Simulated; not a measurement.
Cubic ReO3, lattice parameter a

Reference value: 3.750 Å (measured, 12 K, zero-point motion not removed; as tabulated in Božin et al. (2012), arXiv:1206.7116).

Q: What do LDA, PBE, PBEsol-D3(BJ), r²SCAN+SOC, B3LYP (VWN-RPA form) give, and how far is each from the reference?

A: 
```tsv
level (code)	value (Å)	difference (%)
LDA	3.723	-0.72
PBE	3.775	+0.67
PBEsol-D3(BJ)	3.739	-0.29
r²SCAN+SOC	3.746	-0.11
B3LYP (VWN-RPA form)	3.758	+0.21
```

Once the reference is moved by up to 0.33 % (a margin picked here for doubts on the reference and the settings, and for temperature and zero-point motion) and values within 0.10 % count as equal, the nearest can be r²SCAN+SOC (-0.11 %), B3LYP (VWN-RPA form) (+0.21 %) or PBEsol-D3(BJ) (-0.29 %). By the same margin the farthest can be LDA (-0.72 %) or PBE (+0.67 %). Within 2 %: LDA, PBE, PBEsol-D3(BJ), r²SCAN+SOC, B3LYP (VWN-RPA form).

The measured value isn't corrected to a static lattice, so vibrations enter the comparison. A static lattice is as a rule a little smaller than the measured one. The crystal itself was run without spin with LDA, PBE, PBEsol-D3(BJ), B3LYP (VWN-RPA form); a magnetic state was not tried in these runs. Density-functional levels without +SOC have no spin–orbit coupling. B3LYP (VWN-RPA form): the run has no spin polarisation, so it can have missed a magnetic state. Cutoffs and k meshes differ between the levels. The program's density-functional and Hartree–Fock values are scalar-relativistic unless marked +SOC, with PAW data made under PBE.

Differences are worked out from the printed values.

The program is a code for electronic structure.
